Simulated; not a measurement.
# SF radical: energies up the ladder

Wanted for SF radical: energies up the ladder. Spin multiplicity 2.

Program: an electronic-structure code. Level of theory: the levels named in each step. These are calculated values, not measurements.

**The experiment to reproduce.**

Liu, Meijer, Perez-Rios, Phys. Chem. Chem. Phys. 22 (2020) 24191 reports, for the gas of FS: dipole moment 0.87 D.

The results are compared with them further down.

### 1 Starting point

Bond lengths: F1–S2 1.626 Å.

Structure file:

```xyz
2

F     0.0000    0.0000    0.0000
S     0.0000    0.0000    1.6262
```

### 2 A rough first relaxation, PBE-D4/def2-SVPD

Input file input.yaml:

```yaml
crystal:
  periodic: [false, false, false]
  atoms:
    - { symbol: F, position_ang: [0.0, 0.0, 0.0] }
    - { symbol: S, position_ang: [0.0, 0.0, 1.6262] }
magnetization:
  spin_polarized: true
  initial_magnetization: 1
basis:
  gaussian: { orbitals: def2-SVPD }
hamiltonian:
  xc: pbe
  dispersion: d4
relax:
  f_tol: 0.03
  max_steps: 200
```

The run is started by

```sh
> dft run input.yaml --threads 2 --pin off --max-ram 5120MiB --backend cpu --events-out ev --progress --plain --runs-dir out
```

Log, cut to the lines that bear on the results:

```text
Warning: RAYON_NUM_THREADS=2 ignored (pool sized by the plan → 2); use --threads N
[...]
Functional definition: PBE
[...]
455 factors; their error is unknown
[...]
mean field -13537.82483612 eV, -497.5058864602 hartree, gradient 3.8e-5 eV, S^2 0.752359; 1 other end points of the search recorded, 0 dependent functions left out
[...]
reference -13537.82487834 eV, -497.5058880117 hartree; 13, 12 occupied and 37, 38 virtual orbitals, 455 factors
relax step   1: F+E_penalty+E_count = -13537.83896205 eV  Δ(F+E_penalty+E_count) = +0.000e0 eV  max|allowed force component| = 7.439e-1 eV/Å  Δτ_max = 0.0000 Å  (44 SCF iters, accepted)
[...]
relax step   2: F+E_penalty+E_count = -13537.84456901 eV  Δ(F+E_penalty+E_count) = -5.607e-3 eV  max|allowed force component| = 4.515e-1 eV/Å  Δτ_max = 0.0047 Å  (26 SCF iters, accepted)
[...]
relax step   3: F+E_penalty+E_count = -13537.84801724 eV  Δ(F+E_penalty+E_count) = -3.448e-3 eV  max|allowed force component| = 2.162e-2 eV/Å  Δτ_max = 0.0074 Å  (29 SCF iters, accepted)
455 factors; their error is unknown
[...]
mean field -13537.83390189 eV, -497.5062196211 hartree, gradient 3.2e-5 eV, S^2 0.752364; 3 other end points of the search recorded, 0 dependent functions left out
[...]
reference -13537.83394423 eV, -497.5062211770 hartree; 13, 12 occupied and 37, 38 virtual orbitals, 455 factors
Total energy: -13537.84805958 eV, -497.5067399064 hartree
Atom 0 at     0.000000    -0.000000    -0.012079 Å, force     0.000000    -0.000000    -0.021622 eV/Å
Atom 1 at    -0.000000     0.000000     1.638279 Å, force    -0.000000     0.000000     0.021622 eV/Å
Dipole moment:     0.000000     0.000000     0.172488 e Å
```

It took 5.1 s on 2 threads of Intel Xeon at 2.50GHz (Skylake/Cascade Lake), shared host; peak memory 0.11 GiB.

The steps of the relaxation:

| step | energy from step 1 (eV) | largest force component (eV/Å) |
| --- | --- | --- |
| 1 | 0.0000 | 0.7439 |
| 2 | -0.0056 | 0.4515 |
| 3 | -0.0091 | 0.0216 |

Step 1 is the start.

Before: Bond lengths: F1–S2 1.626 Å.

After: Bond lengths: F1–S2 1.650 Å.

### 3 Relaxation, PBE0-D4/def2-TZVPPD

Input file input.yaml:

```yaml
crystal:
  periodic: [false, false, false]
  atoms:
    - { symbol: F, position_ang: [0.0, 0.0, -0.01207929] }
    - { symbol: S, position_ang: [0.0, 0.0, 1.63827929] }
magnetization:
  spin_polarized: true
  initial_magnetization: 1
basis:
  gaussian: { orbitals: def2-TZVPPD.json }
hamiltonian:
  xc: pbe0
  dispersion: d4
relax:
  f_tol: 0.002
  max_steps: 150
```

The run is started by

```sh
> dft run input.yaml --threads 2 --pin off --max-ram 5120MiB --backend cpu --events-out ev --progress --plain --runs-dir out
```

Log, cut to the lines that bear on the results:

```text
Warning: RAYON_NUM_THREADS=2 ignored (pool sized by the plan → 2); use --threads N
[...]
Functional definition: PBE0
[...]
553 factors; their error is unknown
[...]
mean field -13545.40203175 eV, -497.7843432637 hartree, gradient 4.8e-5 eV, S^2 0.755266; 0 other end points of the search recorded, 0 dependent functions left out
[...]
reference -13545.40206920 eV, -497.7843446399 hartree; 13, 12 occupied and 78, 79 virtual orbitals, 553 factors
[...]
reference -13545.44744366 eV, -497.7860121204 hartree; 13, 12 occupied and 78, 79 virtual orbitals, 553 factors
Total energy: -13545.45896701 eV, -497.7864355956 hartree
Atom 0 at    -0.000000     0.000000     0.015705 Å, force    -0.000000    -0.000000     0.000078 eV/Å
Atom 1 at     0.000000    -0.000000     1.610495 Å, force     0.000000     0.000000    -0.000078 eV/Å
Dipole moment:     0.000000    -0.000000     0.145621 e Å
```

It took 15 s on 2 threads of Intel Xeon at 2.50GHz (Skylake/Cascade Lake), shared host; peak memory 0.16 GiB.

The steps of the relaxation:

```csv
step,E - E(step 1) (eV),largest force component (eV/Å)
1,0.0000,1.5517
2,-0.0274,1.0164
3,-0.0451,0.1475
4,-0.0454,0.0172
5,-0.0454,0.0001
```

Step 1 is the start.

Before: Bond lengths: F1–S2 1.650 Å.

After: Bond lengths: F1–S2 1.595 Å.

### 4 Frequencies, PBE0-D4/def2-TZVPPD

Input file input.yaml:

```yaml
crystal:
  periodic: [false, false, false]
  atoms:
    - { symbol: F, position_ang: [0.0, 0.0, 0.01570468] }
    - { symbol: S, position_ang: [0.0, 0.0, 1.61049532] }
magnetization:
  spin_polarized: true
  initial_magnetization: 1
basis:
  gaussian: { orbitals: def2-TZVPPD.json }
hamiltonian:
  xc: pbe0
  dispersion: d4
phonons: {}
```

The run is started by

```sh
> dft run input.yaml --threads 2 --pin off --max-ram 5120MiB --backend cpu --events-out ev --progress --plain --runs-dir out
```

Log, cut to the lines that bear on the results:

```text
Warning: RAYON_NUM_THREADS=2 ignored (pool sized by the plan → 2); use --threads N
[...]
[... 1 set-up line as earlier in the session ...]
[...]
553 factors; their error is unknown
[...]
mean field -13545.44740580 eV, -497.7860107292 hartree, gradient 2.1e-5 eV, S^2 0.755309; 0 other end points of the search recorded, 0 dependent functions left out
[...]
reference -13545.44744366 eV, -497.7860121204 hartree; 13, 12 occupied and 78, 79 virtual orbitals, 553 factors
[...]
reference -13545.44734097 eV, -497.7860083465 hartree; 13, 12 occupied and 78, 79 virtual orbitals, 553 factors
Total energy: -13545.45896701 eV, -497.7864355956 hartree
Atom 0 at     0.000000     0.000000     0.015705 Å, force    -0.000000    -0.000000     0.000080 eV/Å
Atom 1 at     0.000000     0.000000     1.610495 Å, force     0.000000     0.000000    -0.000080 eV/Å
Dipole moment:     0.000000     0.000000     0.145621 e Å
Vibrations: 861.54 cm⁻¹, zero-point energy 0.053409 eV
```

It took 24 s on 2 threads of Intel Xeon at 2.50GHz (Skylake/Cascade Lake), shared host; peak memory 0.15 GiB.

Harmonic frequencies (cm⁻¹; negative: imaginary): 862.

### 5 Single point, PBE-D4/def2-TZVPPD

input.yaml, as its differences from that of step 4:

```diff
@@ -11,4 +11,3 @@
 hamiltonian:
-  xc: pbe0
+  xc: pbe
   dispersion: d4
-phonons: {}
```

The run is started by

```sh
> dft run input.yaml --threads 2 --pin off --max-ram 5120MiB --backend cpu --events-out ev --progress --plain --runs-dir out
```

Log, cut to the lines that bear on the results:

```text
Warning: RAYON_NUM_THREADS=2 ignored (pool sized by the plan → 2); use --threads N
[...]
[... 1 set-up line as earlier in the session ...]
[...]
515 factors; their error is unknown
[...]
mean field -13544.74919655 eV, -497.7603520124 hartree, gradient 3.2e-5 eV, S^2 0.753298; 1 other end points of the search recorded, 0 dependent functions left out
reference -13544.74924993 eV, -497.7603539742 hartree; 13, 12 occupied and 78, 79 virtual orbitals, 515 factors
Total energy: -13544.76338898 eV, -497.7608735746 hartree
```

Wall time 2.2 s (2 threads of Intel Xeon at 2.50GHz (Skylake/Cascade Lake), shared host); peak memory 0.13 GiB.

### 6 Single point, r2SCAN-D4/def2-TZVPPD

input.yaml, as its differences from that of step 5:

```diff
@@ -11,3 +11,3 @@
 hamiltonian:
-  xc: pbe
+  xc: r2scan
   dispersion: d4
```

The run is started by

```sh
> dft run input.yaml --threads 2 --pin off --max-ram 5120MiB --backend cpu --events-out ev --progress --plain --runs-dir out
```

Log, cut to the lines that bear on the results:

```text
Warning: RAYON_NUM_THREADS=2 ignored (pool sized by the plan → 2); use --threads N
[...]
Functional definition: r2SCAN
[...]
515 factors; their error is unknown
[...]
mean field -13549.92175572 eV, -497.9504400560 hartree, gradient 2.6e-5 eV, S^2 0.757756; 1 other end points of the search recorded, 0 dependent functions left out
reference -13549.92177755 eV, -497.9504408583 hartree; 13, 12 occupied and 78, 79 virtual orbitals, 515 factors
Total energy: -13549.92479555 eV, -497.9505517675 hartree
```

It took 4.7 s on 2 threads of Intel Xeon at 2.50GHz (Skylake/Cascade Lake), shared host; peak memory 0.16 GiB.

### 7 Single point, B3LYP-D4/def2-TZVPPD

input.yaml, as its differences from that of step 6:

```diff
@@ -11,3 +11,3 @@
 hamiltonian:
-  xc: r2scan
+  xc: { name: B3LYP }
   dispersion: d4
```

The run is started by

```sh
> dft run input.yaml --threads 2 --pin off --max-ram 5120MiB --backend cpu --events-out ev --progress --plain --runs-dir out
```

Log, cut to the lines that bear on the results:

```text
Warning: RAYON_NUM_THREADS=2 ignored (pool sized by the plan → 2); use --threads N
[...]
Functional definition: B3LYP
[...]
541 factors; their error is unknown
[...]
mean field -13552.35399686 eV, -498.0398232692 hartree, gradient 1.9e-5 eV, S^2 0.754064; 0 other end points of the search recorded, 0 dependent functions left out
reference -13552.35421028 eV, -498.0398311121 hartree; 13, 12 occupied and 78, 79 virtual orbitals, 541 factors
Total energy: -13552.37746781 eV, -498.0406858105 hartree
```

Run time: 2.5 s. Hardware: 2 threads of Intel Xeon at 2.50GHz (Skylake/Cascade Lake), shared host; peak memory 0.15 GiB.

### 8 Single point, wB97M-V/def2-TZVPPD

input.yaml, as its differences from that of step 7:

```diff
@@ -11,3 +11,2 @@
 hamiltonian:
-  xc: { name: B3LYP }
-  dispersion: d4
+  xc: { name: wB97M-V }
```

The run is started by

```sh
> dft run input.yaml --threads 2 --pin off --max-ram 5120MiB --backend cpu --events-out ev --progress --plain --runs-dir out
```

Log, cut to the lines that bear on the results:

```text
Warning: RAYON_NUM_THREADS=2 ignored (pool sized by the plan → 2); use --threads N
[...]
Functional definition: wB97M-V
[...]
  gx(w, u) = 1 - cx + cx01*u + cx10*w
  gss(w, u) = css00 + css04*u^4 + css10*w + css20*w^2 + css43*w^4*u^3
  gos(w, u) = cos00 + cos10*w + (cos20 + cos21*u)*w^2 + (cos60 + cos61*u)*w^6
[...]
      + integral(e_c_pw_mod_opposite_spin*gos(b97_w_opposite, b97_u_opposite)) + vv10(b, c)
515 factors; their error is unknown
112 factors; integrals over basis functions are off by at most 1.3e-4 eV
[...]
mean field -13550.65152444 eV, -497.9772585615 hartree, gradient 4.4e-5 eV, S^2 0.752455; 0 other end points of the search recorded, 0 dependent functions left out
reference -13550.65158599 eV, -497.9772608235 hartree; 13, 12 occupied and 78, 79 virtual orbitals, 515 factors
Total energy: -13550.65158599 eV, -497.9772608235 hartree
```

Run time: 6.1 s. Hardware: 2 threads of Intel Xeon at 2.50GHz (Skylake/Cascade Lake), shared host; peak memory 0.21 GiB.

### 9 Single point, B2PLYP/def2-TZVPPD

input.yaml, as its differences from that of step 8:

```diff
@@ -11,2 +11,2 @@
 hamiltonian:
-  xc: { name: wB97M-V }
+  xc: { name: B2PLYP }
```

The run is started by

```sh
> dft run input.yaml --threads 2 --pin off --max-ram 5120MiB --backend cpu --events-out ev --progress --plain --runs-dir out
```

Log, cut to the lines that bear on the results:

```text
Warning: RAYON_NUM_THREADS=2 ignored (pool sized by the plan → 2); use --threads N
[...]
Functional definition: B2PLYP
[...]
560 factors; integrals over basis functions are off by at most 1.4e-3 eV
[...]
mean field -13543.50078036 eV, -497.7144735636 hartree, gradient 5.7e-6 eV, S^2 0.757954; 0 other end points of the search recorded, 0 dependent functions left out
6 core orbitals not correlated: weight in the atoms' cores, before any rotation towards them, 1.000 or more for the frozen orbitals, at most 0.000 for the correlated occupied ones
reference -13543.50091091 eV, -497.7144783613 hartree; 7, 6 occupied and 78, 79 virtual orbitals, 560 factors
second order -13.10327796 eV of doubles, -0.00000000 eV of singles
Total energy: -13547.03879596 eV, -497.8444932388 hartree
```

Run time: 3.4 s. Hardware: 2 threads of Intel Xeon at 2.50GHz (Skylake/Cascade Lake), shared host; peak memory 0.14 GiB.

### 10 Single point, LDA/def2-TZVPPD

input.yaml, as its differences from that of step 9:

```diff
@@ -11,2 +11,2 @@
 hamiltonian:
-  xc: { name: B2PLYP }
+  xc: lda
```

The run is started by

```sh
> dft run input.yaml --threads 2 --pin off --max-ram 5120MiB --backend cpu --events-out ev --progress --plain --runs-dir out
```

Log, cut to the lines that bear on the results:

```text
Warning: RAYON_NUM_THREADS=2 ignored (pool sized by the plan → 2); use --threads N
[...]
Functional definition: SPW92
[...]
515 factors; their error is unknown
[...]
mean field -13497.24111701 eV, -496.0144622914 hartree, gradient 1.4e-5 eV, S^2 0.751516; 2 other end points of the search recorded, 0 dependent functions left out
reference -13497.24116541 eV, -496.0144640703 hartree; 13, 12 occupied and 78, 79 virtual orbitals, 515 factors
Total energy: -13497.24116541 eV, -496.0144640703 hartree
```

It took 2.6 s on 2 threads of Intel Xeon at 2.50GHz (Skylake/Cascade Lake), shared host; peak memory 0.12 GiB.

### 11 Single point, PBE0-D4/def2-SVPD

input.yaml, as its differences from that of step 10:

```diff
@@ -9,4 +9,5 @@
 basis:
-  gaussian: { orbitals: def2-TZVPPD.json }
+  gaussian: { orbitals: def2-SVPD }
 hamiltonian:
-  xc: lda
+  xc: pbe0
+  dispersion: d4
```

The run is started by

```sh
> dft run input.yaml --threads 2 --pin off --max-ram 5120MiB --backend cpu --events-out ev --progress --plain --runs-dir out
```

Log, cut to the lines that bear on the results:

```text
Warning: RAYON_NUM_THREADS=2 ignored (pool sized by the plan → 2); use --threads N
[...]
[... 1 set-up line as earlier in the session ...]
[...]
466 factors; integrals over basis functions are off by at most 6.2e-4 eV
[...]
mean field -13538.47382258 eV, -497.5297362728 hartree, gradient 2.3e-5 eV, S^2 0.753992; 0 other end points of the search recorded, 0 dependent functions left out
reference -13538.47385583 eV, -497.5297374944 hartree; 13, 12 occupied and 37, 38 virtual orbitals, 466 factors
Total energy: -13538.48537917 eV, -497.5301609696 hartree
```

Run time: 2 s. Hardware: 2 threads of Intel Xeon at 2.50GHz (Skylake/Cascade Lake), shared host; peak memory 0.11 GiB.

### 12 Single point, PBE-D4/def2-SVPD

input.yaml, as its differences from that of step 11:

```diff
@@ -11,3 +11,3 @@
 hamiltonian:
-  xc: pbe0
+  xc: pbe
   dispersion: d4
```

The run is started by

```sh
> dft run input.yaml --threads 2 --pin off --max-ram 5120MiB --backend cpu --events-out ev --progress --plain --runs-dir out
```

Log, cut to the lines that bear on the results:

```text
Warning: RAYON_NUM_THREADS=2 ignored (pool sized by the plan → 2); use --threads N
[...]
[... 1 set-up line as earlier in the session ...]
[...]
455 factors; their error is unknown
[...]
mean field -13537.78479443 eV, -497.5044149551 hartree, gradient 3.9e-5 eV, S^2 0.752356; 1 other end points of the search recorded, 0 dependent functions left out
reference -13537.78483650 eV, -497.5044165014 hartree; 13, 12 occupied and 37, 38 virtual orbitals, 455 factors
Total energy: -13537.79897555 eV, -497.5049361017 hartree
```

It took 1.5 s on 2 threads of Intel Xeon at 2.50GHz (Skylake/Cascade Lake), shared host; peak memory 0.099 GiB.

### 13 Single point, CCSD(T)/def2-TZVPPD

input.yaml, as its differences from that of step 12:

```diff
@@ -9,5 +9,6 @@
 basis:
-  gaussian: { orbitals: def2-SVPD }
-hamiltonian:
-  xc: pbe
-  dispersion: d4
+  gaussian: { orbitals: def2-TZVPPD.json }
+correlation:
+  method: ccsd_t
+scf:
+  omitted_lower_state_checks: [cluster_reference]
```

The run is started by

```sh
> dft run input.yaml --threads 2 --pin off --max-ram 5120MiB --backend cpu --events-out ev --progress --plain --runs-dir out
```

Log, cut to the lines that bear on the results:

```text
Warning: RAYON_NUM_THREADS=2 ignored (pool sized by the plan → 2); use --threads N
[...]
Functional definition: HF
[...]
560 factors; integrals over basis functions are off by at most 1.4e-3 eV
[...]
mean field -13523.25630377 eV, -496.9705027711 hartree, gradient 5.8e-6 eV, S^2 0.766885; 2 other end points of the search recorded, 0 dependent functions left out
6 core orbitals not correlated: weight in the atoms' cores, before any rotation towards them, 1.000 or more for the frozen orbitals, at most 0.000 for the correlated occupied ones
reference -13523.25630377 eV, -496.9705027711 hartree; 7, 6 occupied and 78, 79 virtual orbitals, 560 factors
second order -10.76143441 eV of doubles, -0.00000000 eV of singles
cycle   1  -10.89772361 eV  change   -1.4e-1 eV  update   8.7e-2
[...]
cycle  11  -11.29737278 eV  change   -1.6e-6 eV  update   9.6e-6
perturbative correction -0.41608021 eV, -0.0152906656 hartree
Total energy: -13534.96975675 eV, -497.4009642286 hartree
Checks for a lower state left out: cluster_reference
```

Wall time 9.5 s (2 threads of Intel Xeon at 2.50GHz (Skylake/Cascade Lake), shared host); peak memory 0.39 GiB.

### 14 Single point, CCSD(T)/def2-QZVPPD

input.yaml, as its differences from that of step 13:

```diff
@@ -9,3 +9,3 @@
 basis:
-  gaussian: { orbitals: def2-TZVPPD.json }
+  gaussian: { orbitals: def2-QZVPPD.json }
 correlation:
```

The run is started by

```sh
> dft run input.yaml --threads 2 --pin off --max-ram 5120MiB --backend cpu --events-out ev --progress --plain --runs-dir out
```

Log, cut to the lines that bear on the results:

```text
Warning: RAYON_NUM_THREADS=2 ignored (pool sized by the plan → 2); use --threads N
[...]
[... 1 set-up line as earlier in the session ...]
[...]
870 factors; integrals over basis functions are off by at most 1.2e-3 eV
[...]
mean field -13523.67745570 eV, -496.9859798192 hartree, gradient 2.3e-6 eV, S^2 0.767394; 2 other end points of the search recorded, 0 dependent functions left out
6 core orbitals not correlated: weight in the atoms' cores, before any rotation towards them, 1.000 or more for the frozen orbitals, at most 0.000 for the correlated occupied ones
reference -13523.67745570 eV, -496.9859798192 hartree; 7, 6 occupied and 132, 133 virtual orbitals, 870 factors
second order -11.74561707 eV of doubles, -0.00000000 eV of singles
cycle   1  -11.78180616 eV  change   -3.6e-2 eV  update   8.6e-2
[...]
cycle  11  -12.17870082 eV  change    1.3e-6 eV  update   9.8e-6
perturbative correction -0.48093416 eV, -0.0176740045 hartree
Total energy: -13536.33709069 eV, -497.4512128239 hartree
Checks for a lower state left out: cluster_reference
```

Wall time 32 s (2 threads of Intel Xeon at 2.50GHz (Skylake/Cascade Lake), shared host); peak memory 1.1 GiB.

### 15 Extrapolation to the basis-set limit

CCSD(T)/CBS estimate, frozen core: CCSD(T) correlation extrapolated, from def2-TZVPPD and def2-QZVPPD: mean field -13523.7355 eV, total -13537.0960 eV. The exponents are 7.88 (mean field) and 2.97 (correlation).

### 16 The anion of multiplicity 1 at the same geometry, PBE0-D4/def2-TZVPPD

Input file input.yaml:

```yaml
crystal:
  periodic: [false, false, false]
  atoms:
    - { symbol: F, position_ang: [0.0, 0.0, 0.01570468] }
    - { symbol: S, position_ang: [0.0, 0.0, 1.61049532] }
total_charge: -1
basis:
  gaussian: { orbitals: def2-TZVPPD.json }
hamiltonian:
  xc: pbe0
  dispersion: d4
```

The run is started by

```sh
> dft run input.yaml --threads 2 --pin off --max-ram 5120MiB --backend cpu --events-out ev --progress --plain --runs-dir out
```

Log, cut to the lines that bear on the results:

```text
Warning: RAYON_NUM_THREADS=2 ignored (pool sized by the plan → 2); use --threads N
[...]
[... 1 set-up line as earlier in the session ...]
[...]
553 factors; their error is unknown
[...]
mean field -13547.44992910 eV, -497.8596021032 hartree, gradient 3.8e-5 eV, S^2 0.000000; 0 other end points of the search recorded, 0 dependent functions left out
reference -13547.44995748 eV, -497.8596031460 hartree; 13, 13 occupied and 78, 78 virtual orbitals, 553 factors
Total energy: -13547.46472638 eV, -497.8601458932 hartree
```

Run time: 1.3 s. Hardware: 2 threads of Intel Xeon at 2.50GHz (Skylake/Cascade Lake), shared host; peak memory 0.13 GiB.

### 17 The anion of multiplicity 1 at the same geometry, PBE-D4/def2-TZVPPD

input.yaml, as its differences from that of step 16:

```diff
@@ -9,3 +9,3 @@
 hamiltonian:
-  xc: pbe0
+  xc: pbe
   dispersion: d4
```

The run is started by

```sh
> dft run input.yaml --threads 2 --pin off --max-ram 5120MiB --backend cpu --events-out ev --progress --plain --runs-dir out
```

Log, cut to the lines that bear on the results:

```text
Warning: RAYON_NUM_THREADS=2 ignored (pool sized by the plan → 2); use --threads N
[...]
[... 1 set-up line as earlier in the session ...]
[...]
515 factors; their error is unknown
[...]
mean field -13546.74863788 eV, -497.8338301260 hartree, gradient 2.4e-5 eV, S^2 0.000000; 0 other end points of the search recorded, 0 dependent functions left out
reference -13546.74867361 eV, -497.8338314392 hartree; 13, 13 occupied and 78, 78 virtual orbitals, 515 factors
Total energy: -13546.76679492 eV, -497.8344973852 hartree
```

Run time: 0.95 s. Hardware: 2 threads of Intel Xeon at 2.50GHz (Skylake/Cascade Lake), shared host; peak memory 0.1 GiB.

### 18 The anion of multiplicity 1 at the same geometry, r2SCAN-D4/def2-TZVPPD

input.yaml, as its differences from that of step 17:

```diff
@@ -9,3 +9,3 @@
 hamiltonian:
-  xc: pbe
+  xc: r2scan
   dispersion: d4
```

The run is started by

```sh
> dft run input.yaml --threads 2 --pin off --max-ram 5120MiB --backend cpu --events-out ev --progress --plain --runs-dir out
```

Log, cut to the lines that bear on the results:

```text
Warning: RAYON_NUM_THREADS=2 ignored (pool sized by the plan → 2); use --threads N
[...]
[... 1 set-up line as earlier in the session ...]
[...]
515 factors; their error is unknown
[...]
mean field -13551.89126570 eV, -498.0228182126 hartree, gradient 7.0e-6 eV, S^2 0.000000; 0 other end points of the search recorded, 0 dependent functions left out
reference -13551.89127915 eV, -498.0228187068 hartree; 13, 13 occupied and 78, 78 virtual orbitals, 515 factors
Total energy: -13551.89514716 eV, -498.0229608537 hartree
```

It took 2 s on 2 threads of Intel Xeon at 2.50GHz (Skylake/Cascade Lake), shared host; peak memory 0.11 GiB.

(Continued in part 2 of 2.)
